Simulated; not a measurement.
# AlF₂ (quartet): PBE, r2SCAN, PBE0, B3LYP, BHLYP over vertical spin and charge gaps and displaced geometries, cc-pVDZ, part 2 of 3

Gaussian basis; cc-pVDZ, all electrons in the functionals.

## (15) r2SCAN, displaced geometry v2

File in.yaml:

```yaml
crystal:
  periodic: [false, false, false]
  atoms:
    - {symbol: Al, position_ang: [0.074010, -0.884347, -0.004947]}
    - {symbol: F, position_ang: [-0.090864, 0.644805, -0.977580]}
    - {symbol: F, position_ang: [-0.014244, 0.611144, 0.984606]}
basis:
  gaussian: {orbitals: cc-pVDZ}
magnetization: {spin_polarized: true, initial_magnetization: 3}
hamiltonian: {xc: {name: r2SCAN}}
output: {forces: true}
```

Run with:

```
> dft run in.yaml --threads 1 --pin off --events-out ev --progress --plain --max-ram 2393MiB
```

The log of the run:

```text
Functional definition: r2SCAN
  name "r2SCAN"
  cite "Furness, Kaplan, Ning, Perdew & Sun, J. Phys. Chem. Lett. 11, 8208 (2020) doi:10.1021/acs.jpclett.0c02405"
  cite "Furness, Kaplan, Ning, Perdew & Sun, J. Phys. Chem. Lett. 11, 9248 (2020) doi:10.1021/acs.jpclett.0c03077"
  parent r2scan
  parameter k0 = 0.174
  parameter k1 = 0.065
  parameter a1 = 4.9479
  exchange = r2scan_x(k0 = k0, k1 = k1, a1 = a1)
  correlation = r2scan_c
525 factors; their error is unknown
mean field evaluation 1: about -12023.3362 eV, gradient 1.5e1 eV
mean field evaluation 2: about -12022.7171 eV, gradient 2.1e1 eV
mean field evaluation 4: about -12024.0283 eV, gradient 4.7e0 eV
mean field evaluation 8: about -12024.0799 eV, gradient 2.0e-2 eV
mean field evaluation 16: about -12023.1119 eV, gradient 2.0e0 eV
mean field evaluation 32: about -12024.0799 eV, gradient 8.0e-5 eV
mean field -12024.07985881 eV, -441.8767845972 hartree, gradient 8.0e-5 eV, S^2 3.754694; 5 other end points of the search recorded, 0 dependent functions left out
the calculation of the forces begins
reference -12024.07987385 eV, -441.8767851498 hartree; 17, 14 occupied and 29, 32 virtual orbitals, 525 factors
Total energy: -12024.07987385 eV, -441.8767851498 hartree
Atom 0 at     0.074010    -0.884347    -0.004947 Å, force     0.106106    -1.345163    -0.179522 eV/Å
Atom 1 at    -0.090864     0.644805    -0.977580 Å, force    -0.070155     0.552415    -0.633026 eV/Å
Atom 2 at    -0.014244     0.611144     0.984606 Å, force    -0.035952     0.792749     0.812549 eV/Å
Dipole moment:     0.021408    -0.257496    -0.005210 e Å
```

It took 6.5 s on 1 thread of Arm Neoverse V2, shared host.

From the report: ⟨S²⟩ of the determinant 3.755 (pure quartet: 3.75).

From charge 0, quartet: +0.010 eV.

## (16) PBE0, charge 0, quartet

File in.yaml:

```yaml
crystal:
  periodic: [false, false, false]
  atoms:
    - {symbol: Al, position_ang: [0.000000, -0.888930, -0.000475]}
    - {symbol: F, position_ang: [0.000000, 0.631755, -0.984846]}
    - {symbol: F, position_ang: [0.000000, 0.630704, 0.985520]}
basis:
  gaussian: {orbitals: cc-pVDZ}
magnetization: {spin_polarized: true, initial_magnetization: 3}
hamiltonian: {xc: {name: PBE0}}
output: {forces: true, orbitals: {seedname: orbitals}}
```

Same command.

The log of the run:

```text
Functional definition: PBE0
  name "PBE0"
  cite "Adamo & Barone, J. Chem. Phys. 110, 6158 (1999) doi:10.1063/1.478522"
  cite "Perdew, Burke & Ernzerhof, Phys. Rev. Lett. 77, 3865 (1996) doi:10.1103/PhysRevLett.77.3865"
  parent pbe
  parameter a = 0.25
  parameter kappa = 0.804
  parameter beta = 0.06672455060314922
  exchange = (1 - a)*pbe_x(kappa = kappa, mu = beta*pi^2/3) + a*exact_x
  correlation = pbe_c(beta = beta)
443 factors; integrals over basis functions are off by at most 5.4e-4 eV
mean field evaluation 1: about -12017.6728 eV, gradient 1.3e1 eV
mean field evaluation 2: about -12017.6804 eV, gradient 1.5e1 eV
mean field evaluation 4: about -12018.4315 eV, gradient 2.0e-1 eV
mean field evaluation 8: about -12018.5083 eV, gradient 1.5e-2 eV
mean field evaluation 16: about -12018.5083 eV, gradient 1.0e-5 eV
mean field -12018.50831369 eV, -441.6720340906 hartree, gradient 1.0e-5 eV, S^2 3.755279; 2 other end points of the search recorded, 0 dependent functions left out
the calculation of the forces begins
reference -12018.50834076 eV, -441.6720350855 hartree; 17, 14 occupied and 29, 32 virtual orbitals, 443 factors
Total energy: -12018.50834076 eV, -441.6720350855 hartree
Atom 0 at     0.000000    -0.888930    -0.000475 Å, force     0.000000    -1.208842    -0.000645 eV/Å
Atom 1 at     0.000000     0.631755    -0.984846 Å, force    -0.000000     0.604667    -0.460791 eV/Å
Atom 2 at     0.000000     0.630704     0.985520 Å, force     0.000000     0.604175     0.461436 eV/Å
Dipole moment:    -0.000000    -0.271275    -0.000145 e Å
```

Run time: 1.9 s. Hardware: 1 thread of Arm Neoverse V2, shared host.

From the report: ⟨S²⟩ of the determinant 3.755 (pure quartet: 3.75).

Orbitals, density, ELF and potential are computed afterwards from the orbital file.

Frontier orbitals at PBE0/cc-pVDZ (alpha spin), with the share of their density that lies nearest to each atom:

| orbital | energy (eV) | lies on |
| --- | --- | --- |
| HOMO | -4.02 | Al1 84 %; F2, F3 about 8 % each |
| LUMO | -1.28 | Al1 73 %; F2, F3 about 14 % each |

ELF in a plane through or near 3 of the atoms.

Ten even steps from '0' (0.00) to '9' (0.86):
```
0000000000000000000000000000
0000000000000000000000000000
0000000000012222100000000000
0000000001234554321000000000
0000000011345455431100000000
0000000012211111122100000000
0000000011105884011100000000
0000000011018788101100000000
0000001245412552145420000000
0000002578862002688752000000
0000014798787227978974100000
0000014886277127825884100000
0000014799996126999974100000
0000002467763003687642000000
0000000234431001344320000000
0000000000000000000000000000
0000000000000000000000000000
0000000000000000000000000000
0000000000000000000000000000
0000000000000000000000000000
```
The map spans 7.2 Å across and 7.2 Å up, centred on the molecule. Atoms in the plane (x, y in Å): Al1 (0.0, 1.0), F2 (-1.0, -0.5), F3 (1.0, -0.5).

log10 of the density (e/Å³) in the same plane.

Ten even steps from '0' (-4.0) to '9' (1.7):
```
0000000111122222211110000000
0000011122233333322211100000
0000011223333443333221100000
0000112333444444443332110000
0000122334455555544332210000
0001123344556666554433211000
0001123344567887654433211000
0001123445568998655443211000
0001234555667777665554321000
0001234566766666676654321000
0011345678887667888765431000
0011345788987667898865431100
0001245677876666787765431000
0000234556655555566554320000
0000123444544444454443210000
0000001222322222232221000000
0000000011110000111100000000
0000000000000000000000000000
0000000000000000000000000000
0000000000000000000000000000
```
The map spans 7.2 Å across and 7.2 Å up, centred on the molecule. Atoms in the plane (x, y in Å): Al1 (0.0, 1.0), F2 (-1.0, -0.5), F3 (1.0, -0.5).

On the surface of density 0.002 e/bohr³ the electrostatic potential runs from -0.54 V near F3 to 2.61 V near Al1.

The spin density lies nearest to Al1 57 %; F2, F3 about 21 % each.

## (17) PBE0, charge 0, doublet

Edit in.yaml of step 16 so:

```diff
@@ -8,3 +8,3 @@
   gaussian: {orbitals: cc-pVDZ}
-magnetization: {spin_polarized: true, initial_magnetization: 3}
+magnetization: {spin_polarized: true, initial_magnetization: 1}
 hamiltonian: {xc: {name: PBE0}}
```

Launched as before.

The log of the run:

```text
Functional definition: PBE0
  name "PBE0"
  cite "Adamo & Barone, J. Chem. Phys. 110, 6158 (1999) doi:10.1063/1.478522"
  cite "Perdew, Burke & Ernzerhof, Phys. Rev. Lett. 77, 3865 (1996) doi:10.1103/PhysRevLett.77.3865"
  parent pbe
  parameter a = 0.25
  parameter kappa = 0.804
  parameter beta = 0.06672455060314922
  exchange = (1 - a)*pbe_x(kappa = kappa, mu = beta*pi^2/3) + a*exact_x
  correlation = pbe_c(beta = beta)
443 factors; integrals over basis functions are off by at most 5.4e-4 eV
mean field evaluation 1: about -12016.5860 eV, gradient 3.8e1 eV
mean field evaluation 2: about -11940.9697 eV, gradient 1.3e2 eV
mean field evaluation 4: about -12022.2949 eV, gradient 2.8e0 eV
mean field evaluation 8: about -12022.4161 eV, gradient 1.4e-1 eV
mean field evaluation 16: about -12022.4163 eV, gradient 9.9e-5 eV
mean field -12022.41629669 eV, -441.8156498170 hartree, gradient 1.5e-5 eV, S^2 0.752320; 1 other end points of the search recorded, 0 dependent functions left out
the calculation of the forces begins
reference -12022.41632266 eV, -441.8156507713 hartree; 16, 15 occupied and 30, 31 virtual orbitals, 443 factors
Total energy: -12022.41632266 eV, -441.8156507713 hartree
Atom 0 at     0.000000    -0.888930    -0.000475 Å, force    -0.000000     5.605320     0.002992 eV/Å
Atom 1 at     0.000000     0.631755    -0.984846 Å, force    -0.000000    -2.800476    -4.092646 eV/Å
Atom 2 at     0.000000     0.630704     0.985520 Å, force     0.000000    -2.804843     4.089655 eV/Å
Dipole moment:    -0.000000    -1.137830    -0.000607 e Å
```

It took 1.8 s on 1 thread of Arm Neoverse V2, shared host.

From the report: ⟨S²⟩ of the determinant 0.752 (pure doublet: 0.75).

From charge 0, quartet: -3.908 eV.

## (18) PBE0, charge 0, sextet

Edit in.yaml of step 17 so:

```diff
@@ -8,3 +8,3 @@
   gaussian: {orbitals: cc-pVDZ}
-magnetization: {spin_polarized: true, initial_magnetization: 1}
+magnetization: {spin_polarized: true, initial_magnetization: 5}
 hamiltonian: {xc: {name: PBE0}}
```

Same command.

The log of the run, shortened:

```text
Functional definition: PBE0
  name "PBE0"
  cite "Adamo & Barone, J. Chem. Phys. 110, 6158 (1999) doi:10.1063/1.478522"
  cite "Perdew, Burke & Ernzerhof, Phys. Rev. Lett. 77, 3865 (1996) doi:10.1103/PhysRevLett.77.3865"
  parent pbe
[...]
443 factors; integrals over basis functions are off by at most 5.4e-4 eV
[...]
mean field -12008.97276333 eV, -441.3216090784 hartree, gradient 9.7e-7 eV, S^2 8.753925; 8 other end points of the search recorded, 0 dependent functions left out
[...]
WARN: the results are in doubt because the forces break the atoms' symmetry
Total energy: -12008.97279030 eV, -441.3216100696 hartree
Atom 0 at     0.000000    -0.888930    -0.000475 Å, force    -0.000000    -8.252904     0.698916 eV/Å
Atom 1 at     0.000000     0.631755    -0.984846 Å, force    -0.000000     4.670347    -2.739501 eV/Å
Atom 2 at     0.000000     0.630704     0.985520 Å, force     0.000000     3.582557     2.040586 eV/Å
Dipole moment:    -0.000000     0.814528    -0.066898 e Å
In doubt: the forces break the atoms' symmetry
```

It took 7 s on 1 thread of Arm Neoverse V2, shared host.

From the report: ⟨S²⟩ of the determinant 8.754 (pure sextet: 8.75). Mind the lines of doubt at the end of the log.

From charge 0, quartet: +9.536 eV.

## (19) PBE0, charge 1, triplet

Edit in.yaml of step 18 so:

```diff
@@ -8,3 +8,4 @@
   gaussian: {orbitals: cc-pVDZ}
-magnetization: {spin_polarized: true, initial_magnetization: 5}
+total_charge: 1
+magnetization: {spin_polarized: true, initial_magnetization: 2}
 hamiltonian: {xc: {name: PBE0}}
```

The command is unchanged.

The log of the run:

```text
Functional definition: PBE0
  name "PBE0"
  cite "Adamo & Barone, J. Chem. Phys. 110, 6158 (1999) doi:10.1063/1.478522"
  cite "Perdew, Burke & Ernzerhof, Phys. Rev. Lett. 77, 3865 (1996) doi:10.1103/PhysRevLett.77.3865"
  parent pbe
  parameter a = 0.25
  parameter kappa = 0.804
  parameter beta = 0.06672455060314922
  exchange = (1 - a)*pbe_x(kappa = kappa, mu = beta*pi^2/3) + a*exact_x
  correlation = pbe_c(beta = beta)
443 factors; integrals over basis functions are off by at most 5.4e-4 eV
mean field evaluation 1: about -12003.5285 eV, gradient 4.9e1 eV
mean field evaluation 2: about -11982.6232 eV, gradient 9.0e1 eV
mean field evaluation 4: about -12012.0740 eV, gradient 7.2e-1 eV
mean field evaluation 8: about -12012.1413 eV, gradient 8.2e-2 eV
mean field evaluation 16: about -12012.1417 eV, gradient 2.6e-4 eV
mean field -12012.14167711 eV, -441.4380645118 hartree, gradient 6.6e-6 eV, S^2 2.006146; 1 other end points of the search recorded, 0 dependent functions left out
the calculation of the forces begins
reference -12012.14170287 eV, -441.4380654583 hartree; 16, 14 occupied and 30, 32 virtual orbitals, 443 factors
Total energy: -12012.14170287 eV, -441.4380654583 hartree
Atom 0 at     0.000000    -0.888930    -0.000475 Å, force    -0.000000     0.494617     0.000264 eV/Å
Atom 1 at     0.000000     0.631755    -0.984846 Å, force    -0.000000    -0.247198    -0.206382 eV/Å
Atom 2 at     0.000000     0.630704     0.985520 Å, force     0.000000    -0.247418     0.206118 eV/Å
Dipole moment:    -0.000000    -1.156847    -0.000617 e Å
```

It took 1.8 s on 1 thread of Arm Neoverse V2, shared host.

From the report: ⟨S²⟩ of the determinant 2.006 (pure triplet: 2.00).

From charge 0, quartet: +6.367 eV.

Orbitals, density, ELF and potential are computed afterwards from the orbital file.

Frontier orbitals at PBE0/cc-pVDZ (alpha spin), with the share of their density that lies nearest to each atom:

| orbital | energy (eV) | lies on |
| --- | --- | --- |
| HOMO-1 | -19.12 | F2, F3 about 50 % each |
| HOMO | -15.47 | Al1 87 %; F2, F3 about 6 % each |
| LUMO | -8.62 | Al1 86 %; F2, F3 about 7 % each |

ELF in a plane through or near 3 of the atoms.

Values, 10 rows by 14 columns:
```
0.00 0.00 0.00 0.00 0.00 0.00 0.02 0.03 0.01 0.00 0.00 0.00 0.00 0.00
0.00 0.00 0.00 0.01 0.26 0.78 0.97 0.98 0.93 0.45 0.04 0.00 0.00 0.00
0.00 0.00 0.00 0.13 0.81 0.97 0.95 0.92 0.98 0.90 0.47 0.01 0.00 0.00
0.00 0.00 0.00 0.06 0.40 0.32 0.45 0.70 0.08 0.48 0.18 0.01 0.00 0.00
0.00 0.00 0.00 0.10 0.42 0.41 0.24 0.49 0.16 0.47 0.25 0.02 0.00 0.00
0.00 0.00 0.02 0.36 0.78 0.62 0.62 0.24 0.78 0.70 0.65 0.13 0.00 0.00
0.00 0.00 0.02 0.35 0.82 0.86 0.57 0.18 0.82 0.86 0.65 0.12 0.00 0.00
0.00 0.00 0.00 0.06 0.28 0.35 0.09 0.02 0.27 0.32 0.16 0.01 0.00 0.00
0.00 0.00 0.00 0.00 0.00 0.00 0.00 0.00 0.00 0.00 0.00 0.00 0.00 0.00
0.00 0.00 0.00 0.00 0.00 0.00 0.00 0.00 0.00 0.00 0.00 0.00 0.00 0.00
```
The map spans 7.2 Å across and 7.2 Å up, centred on the molecule. Atoms in the plane (x, y in Å): Al1 (0.0, 1.0), F2 (-1.0, -0.5), F3 (1.0, -0.5).

On the surface of density 0.002 e/bohr³ the electrostatic potential runs from 3.89 V near F3 to 9.67 V near Al1.

The spin density lies nearest to Al1 43 %; F2, F3 about 28 % each.

## (20) PBE0, charge 1, quintet

Edit in.yaml of step 19 so:

```diff
@@ -9,4 +9,4 @@
 total_charge: 1
-magnetization: {spin_polarized: true, initial_magnetization: 2}
+magnetization: {spin_polarized: true, initial_magnetization: 4}
 hamiltonian: {xc: {name: PBE0}}
-output: {forces: true, orbitals: {seedname: orbitals}}
+output: {orbitals: {seedname: orbitals}}
```

Launched as before.

The log of the run, shortened:

```text
Functional definition: PBE0
  name "PBE0"
  cite "Adamo & Barone, J. Chem. Phys. 110, 6158 (1999) doi:10.1063/1.478522"
  cite "Perdew, Burke & Ernzerhof, Phys. Rev. Lett. 77, 3865 (1996) doi:10.1103/PhysRevLett.77.3865"
  parent pbe
[...]
443 factors; integrals over basis functions are off by at most 5.4e-4 eV
[...]
mean field -12003.71069079 eV, -441.1282314793 hartree, gradient 1.8e-6 eV, S^2 6.004118; 6 other end points of the search recorded, 0 dependent functions left out
reference -12003.71071973 eV, -441.1282325429 hartree; 17, 13 occupied and 29, 33 virtual orbitals, 443 factors
Total energy: -12003.71071973 eV, -441.1282325429 hartree
```

Wall time 6 s (1 thread of Arm Neoverse V2, shared host).

From the report: ⟨S²⟩ of the determinant 6.004 (pure quintet: 6.00).

From charge 0, quartet: +14.798 eV.

## (21) PBE0, displaced geometry v1

File in.yaml:

```yaml
crystal:
  periodic: [false, false, false]
  atoms:
    - {symbol: Al, position_ang: [-0.013537, -0.896832, 0.018422]}
    - {symbol: F, position_ang: [-0.014370, 0.607804, -0.976958]}
    - {symbol: F, position_ang: [0.033594, 0.665877, 0.950795]}
basis:
  gaussian: {orbitals: cc-pVDZ}
magnetization: {spin_polarized: true, initial_magnetization: 3}
hamiltonian: {xc: {name: PBE0}}
output: {forces: true, orbitals: {seedname: orbitals}}
```

The command is unchanged.

The log of the run:

```text
Functional definition: PBE0
  name "PBE0"
  cite "Adamo & Barone, J. Chem. Phys. 110, 6158 (1999) doi:10.1063/1.478522"
  cite "Perdew, Burke & Ernzerhof, Phys. Rev. Lett. 77, 3865 (1996) doi:10.1103/PhysRevLett.77.3865"
  parent pbe
  parameter a = 0.25
  parameter kappa = 0.804
  parameter beta = 0.06672455060314922
  exchange = (1 - a)*pbe_x(kappa = kappa, mu = beta*pi^2/3) + a*exact_x
  correlation = pbe_c(beta = beta)
443 factors; integrals over basis functions are off by at most 5.4e-4 eV
mean field evaluation 1: about -12017.6461 eV, gradient 1.4e1 eV
mean field evaluation 2: about -12017.6430 eV, gradient 1.6e1 eV
mean field evaluation 4: about -12018.4164 eV, gradient 1.4e0 eV
mean field evaluation 8: about -12018.4995 eV, gradient 1.5e-2 eV
mean field evaluation 16: about -12018.4995 eV, gradient 6.9e-5 eV
mean field -12018.49946884 eV, -441.6717090485 hartree, gradient 3.4e-5 eV, S^2 3.755079; 2 other end points of the search recorded, 0 dependent functions left out
the calculation of the forces begins
reference -12018.49949612 eV, -441.6717100510 hartree; 17, 14 occupied and 29, 32 virtual orbitals, 443 factors
Total energy: -12018.49949612 eV, -441.6717100510 hartree
Atom 0 at    -0.013537    -0.896832     0.018422 Å, force    -0.015272    -1.176319     0.125899 eV/Å
Atom 1 at    -0.014370     0.607804    -0.976958 Å, force    -0.009953     0.646274    -0.820596 eV/Å
Atom 2 at     0.033594     0.665877     0.950795 Å, force     0.025224     0.530045     0.694697 eV/Å
Dipole moment:    -0.004165    -0.281736     0.009369 e Å
```

Run time: 2.1 s. Hardware: 1 thread of Arm Neoverse V2, shared host.

From the report: ⟨S²⟩ of the determinant 3.755 (pure quartet: 3.75).

From charge 0, quartet: +0.009 eV.

## (22) PBE0, displaced geometry v2

File in.yaml:

```yaml
crystal:
  periodic: [false, false, false]
  atoms:
    - {symbol: Al, position_ang: [0.074010, -0.884347, -0.004947]}
    - {symbol: F, position_ang: [-0.090864, 0.644805, -0.977580]}
    - {symbol: F, position_ang: [-0.014244, 0.611144, 0.984606]}
basis:
  gaussian: {orbitals: cc-pVDZ}
magnetization: {spin_polarized: true, initial_magnetization: 3}
hamiltonian: {xc: {name: PBE0}}
output: {forces: true, orbitals: {seedname: orbitals}}
```

The command is unchanged.

The log of the run:

```text
Functional definition: PBE0
  name "PBE0"
  cite "Adamo & Barone, J. Chem. Phys. 110, 6158 (1999) doi:10.1063/1.478522"
  cite "Perdew, Burke & Ernzerhof, Phys. Rev. Lett. 77, 3865 (1996) doi:10.1103/PhysRevLett.77.3865"
  parent pbe
  parameter a = 0.25
  parameter kappa = 0.804
  parameter beta = 0.06672455060314922
  exchange = (1 - a)*pbe_x(kappa = kappa, mu = beta*pi^2/3) + a*exact_x
  correlation = pbe_c(beta = beta)
443 factors; integrals over basis functions are off by at most 5.4e-4 eV
mean field evaluation 1: about -12017.6651 eV, gradient 1.3e1 eV
mean field evaluation 2: about -12017.6702 eV, gradient 1.5e1 eV
mean field evaluation 4: about -12018.4054 eV, gradient 2.3e0 eV
mean field evaluation 8: about -12018.5001 eV, gradient 6.8e-2 eV
mean field evaluation 16: about -12018.5002 eV, gradient 2.0e-4 eV
mean field -12018.50016026 eV, -441.6717344577 hartree, gradient 4.2e-5 eV, S^2 3.755234; 2 other end points of the search recorded, 0 dependent functions left out
the calculation of the forces begins
reference -12018.50018733 eV, -441.6717354523 hartree; 17, 14 occupied and 29, 32 virtual orbitals, 443 factors
Total energy: -12018.50018733 eV, -441.6717354523 hartree
Atom 0 at     0.074010    -0.884347    -0.004947 Å, force     0.104710    -1.322161    -0.165323 eV/Å
Atom 1 at    -0.090864     0.644805    -0.977580 Å, force    -0.063339     0.548673    -0.460151 eV/Å
Atom 2 at    -0.014244     0.611144     0.984606 Å, force    -0.041371     0.773488     0.625474 eV/Å
Dipole moment:     0.022128    -0.267131    -0.007555 e Å
```

Run time: 2 s. Hardware: 1 thread of Arm Neoverse V2, shared host.

From the report: ⟨S²⟩ of the determinant 3.755 (pure quartet: 3.75).

From charge 0, quartet: +0.008 eV.

## (23) B3LYP, charge 0, quartet

File in.yaml:

```yaml
crystal:
  periodic: [false, false, false]
  atoms:
    - {symbol: Al, position_ang: [0.000000, -0.888930, -0.000475]}
    - {symbol: F, position_ang: [0.000000, 0.631755, -0.984846]}
    - {symbol: F, position_ang: [0.000000, 0.630704, 0.985520]}
basis:
  gaussian: {orbitals: cc-pVDZ}
magnetization: {spin_polarized: true, initial_magnetization: 3}
hamiltonian: {xc: {name: B3LYP}}
```

Launched as before.

The log of the run, shortened:

```text
Functional definition: B3LYP
  name "B3LYP"
  cite "Stephens, Devlin, Chabalowski & Frisch, J. Phys. Chem. 98, 11623 (1994) doi:10.1021/j100096a001"
  cite "Becke, Phys. Rev. A 38, 3098 (1988) doi:10.1103/PhysRevA.38.3098"
  cite "Lee, Yang & Parr, Phys. Rev. B 37, 785 (1988) doi:10.1103/PhysRevB.37.785"
  cite "Vosko, Wilk & Nusair, Can. J. Phys. 58, 1200 (1980) doi:10.1139/p80-159"
[...]
443 factors; integrals over basis functions are off by at most 5.4e-4 eV
[...]
mean field -12027.18049566 eV, -441.9907308999 hartree, gradient 2.0e-5 eV, S^2 3.754674; 2 other end points of the search recorded, 0 dependent functions left out
reference -12027.18067961 eV, -441.9907376599 hartree; 17, 14 occupied and 29, 32 virtual orbitals, 443 factors
Total energy: -12027.18067961 eV, -441.9907376599 hartree
```

It took 1.7 s on 1 thread of Arm Neoverse V2, shared host.

From the report: ⟨S²⟩ of the determinant 3.755 (pure quartet: 3.75).

## (24) B3LYP, charge 0, doublet

Edit in.yaml of step 23 so:

```diff
@@ -8,3 +8,3 @@
   gaussian: {orbitals: cc-pVDZ}
-magnetization: {spin_polarized: true, initial_magnetization: 3}
+magnetization: {spin_polarized: true, initial_magnetization: 1}
 hamiltonian: {xc: {name: B3LYP}}
```

Launched as before.

The log of the run, shortened:

```text
Functional definition: B3LYP
  name "B3LYP"
  cite "Stephens, Devlin, Chabalowski & Frisch, J. Phys. Chem. 98, 11623 (1994) doi:10.1021/j100096a001"
  cite "Becke, Phys. Rev. A 38, 3098 (1988) doi:10.1103/PhysRevA.38.3098"
  cite "Lee, Yang & Parr, Phys. Rev. B 37, 785 (1988) doi:10.1103/PhysRevB.37.785"
  cite "Vosko, Wilk & Nusair, Can. J. Phys. 58, 1200 (1980) doi:10.1139/p80-159"
[...]
443 factors; integrals over basis functions are off by at most 5.4e-4 eV
[...]
mean field -12031.22375531 eV, -442.1393179513 hartree, gradient 9.8e-6 eV, S^2 0.752178; 4 other end points of the search recorded, 0 dependent functions left out
reference -12031.22394402 eV, -442.1393248863 hartree; 16, 15 occupied and 30, 31 virtual orbitals, 443 factors
Total energy: -12031.22394402 eV, -442.1393248863 hartree
```

It took 3 s on 1 thread of Arm Neoverse V2, shared host.

From the report: ⟨S²⟩ of the determinant 0.752 (pure doublet: 0.75).

From charge 0, quartet: -4.043 eV.

(Continued in part 3 of 3.)
